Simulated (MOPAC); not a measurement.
Job for MOPAC: PM6 on SO, 2S+1 = 3, a point of a bond scan (R = 4.023 Å).

```
PM6 1SCF PRECISE CHARGE=0 UHF MS=1 THREADS=1
OS

S     -0.00000000 1    -0.00000000 1    -0.49664829 1
O      0.00000000 1     0.00000000 1     3.52620289 1
```

Output:

```
*******************************************************************************
 **                                                                           **
 **                              MOPAC v23.2.5                                **
 **                                                                           **
 *******************************************************************************
 ** MOPAC's Digital Object Identifier: https://doi.org/10.5281/zenodo.6511958 **
 **                                                                           **
 ** Please cite the open-source release paper for use of this MOPAC version:  **
 ** J. E. Moussa and J. J. P. Stewart (2026)                                  **
 ** MOPAC: An open-source semiempirical molecular orbital program             **
 ** J. Open Source Softw., 11(119), 8025, https://doi.org/10.21105/joss.08025 **
 *******************************************************************************

                              PM6 CALCULATION RESULTS

 *******************************************************************************
 *  PM6        - The PM6 Hamiltonian to be used
 *  UHF        - UNRESTRICTED HARTREE-FOCK CALCULATION
 *
 *
 *
 *                 CHARGE ON SYSTEM = 0
 *
 *
 *
 *  MS=        - IN MECI, MAGNETIC COMPONENT OF SPIN =  1.0
 *  PRECISE    - TIGHTER CRITERIA TO BE USED
 *  1SCF       - DO 1 SCF AND THEN STOP
 *  THREADS=1  - MULTI-THREADING NOT USED
 *  T=         - A TIME OF 172800.0 SECONDS REQUESTED
 *  DUMP=N     - RESTART FILE WRITTEN EVERY 7200.0 SECONDS REQUESTED
 *******************************************************************************
PM6 1SCF PRECISE CHARGE=0 UHF MS=1 THREADS=1
 OS

   ATOM   CHEMICAL          X               Y               Z
  NUMBER   SYMBOL      (ANGSTROMS)     (ANGSTROMS)     (ANGSTROMS)

     1       S         -0.00000000  *  -0.00000000  *  -0.49664829  *
     2       O          0.00000000  *   0.00000000  *   3.52620289  *



          CARTESIAN COORDINATES

    NO.       ATOM           X           Y           Z

     1         S         -0.0000     -0.0000     -0.4966
     2         O          0.0000      0.0000      3.5262

 General Reference for PM6:
 "Optimization of Parameters for Semiempirical Methods V: Modification of NDDO Approximations
 and Application to 70 Elements", J. J. P. Stewart, J. Mol. Mod., 13, 1173-1213 (2007)
 URL: https://link.springer.com/article/10.1007/s00894-007-0233-4

           Empirical Formula: O S  =     2 atoms



      MOLECULAR POINT GROUP   :   C*v


          UHF CALCULATION, NO. OF ALPHA ELECTRONS =    7
                           NO. OF BETA  ELECTRONS =    5

 -------------------------------------------------------------------------------
 PM6 1SCF PRECISE CHARGE=0 UHF MS=1 THREADS=1
 OS



     1SCF WAS SPECIFIED, SO BFGS WAS NOT USED
     SCF FIELD WAS ACHIEVED


                              PM6 CALCULATION
                                                       MOPAC v23.2.5 Linux




          FINAL HEAT OF FORMATION =        130.56198 KCAL/MOL =     546.27132 KJ/MOL


          COSMO AREA              =         91.68 SQUARE ANGSTROMS
          COSMO VOLUME            =         67.41 CUBIC ANGSTROMS

          IONIZATION POTENTIAL    =          8.542899 EV
          ALPHA SOMO LUMO (EV)    =         -9.042 -1.093
          BETA  SOMO LUMO (EV)    =         -8.543 -0.937
          NO. OF ALPHA ELECTRONS  =          7
          NO. OF BETA  ELECTRONS  =          5
          MOLECULAR WEIGHT        =         48.0594         POINT GROUP:  C*v

          MOLECULAR DIMENSIONS (Angstroms)

            Atom       Atom       Distance
            O     2    S     1     4.02285
            O     2    S     1     0.00000
            S     1    O     2     0.00000


          SCF CALCULATIONS        =          1





   ATOM   CHEMICAL          X               Y               Z
  NUMBER   SYMBOL      (ANGSTROMS)     (ANGSTROMS)     (ANGSTROMS)

     1       S         -0.00000000  *  -0.00000000  *  -0.49664829  *
     2       O          0.00000000  *   0.00000000  *   3.52620289  *

                             CARTESIAN COORDINATES

   1    S       -0.000000000    -0.000000000    -0.496648290
   2    O        0.000000000     0.000000000     3.526202890


           Empirical Formula: O S  =     2 atoms



      MOLECULAR POINT GROUP   :   C*v


          ALPHA EIGENVALUES
 -32.06767 -26.20601 -16.03562 -16.03012 -12.75044  -9.04304  -9.04243  -1.09258
  18.85939  18.85956  20.19327  20.22346  22.31542


           BETA EIGENVALUES
 -22.04608 -21.20259 -10.21911  -9.46500  -8.54290  -0.93695  -0.92536  -0.77468
  -0.75941  17.41145  17.41174  19.16467  19.21054


              NET ATOMIC CHARGES AND DIPOLE CONTRIBUTIONS

  ATOM NO.   TYPE          CHARGE      No. of ELECS.   s-Pop       p-Pop       d-Pop
    1          S           0.000000        6.0000     1.99999     3.00004     0.99997
    2          O          -0.000000        6.0000     2.00000     4.00000
 DIPOLE           X         Y         Z       TOTAL
 POINT-CHG.     0.000     0.000    -0.000     0.000
 HYBRID        -0.000     0.000    -0.013     0.013
 SUM           -0.000     0.000    -0.013     0.013


          ATOMIC ORBITAL ELECTRON POPULATIONS

     Atom    s        px        py        pz      x^2-y^2     xz        z^2       yz        xy
    1  S   1.99999   1.00007   0.99993   1.00004   0.73215   0.00000   0.25947   0.00000   0.00834
    2  O   2.00000   1.82170   1.17830   1.00000


                    (SZ)    =    1.000000
                    (S**2)  =    3.999958


          ATOMIC ORBITAL SPIN POPULATIONS

    Atom   Total    s     px     py     pz   x^2-y^2  xz     z^2    yz     xy
         Atomic
    1  S  0.0000 -0.000  0.994 -0.994  1.000 -0.732  0.000 -0.259 -0.000 -0.008
    2  O  2.0000  0.000  0.178  0.822  1.000

 **********************
 *                    *
 * JOB ENDED NORMALLY *
 *                    *
 **********************




 == MOPAC DONE ==
```

The run finished. Its determinant has ⟨S²⟩ = 4.00, a mixture of spin states.

Cost: around 0.08 core-seconds (rough).
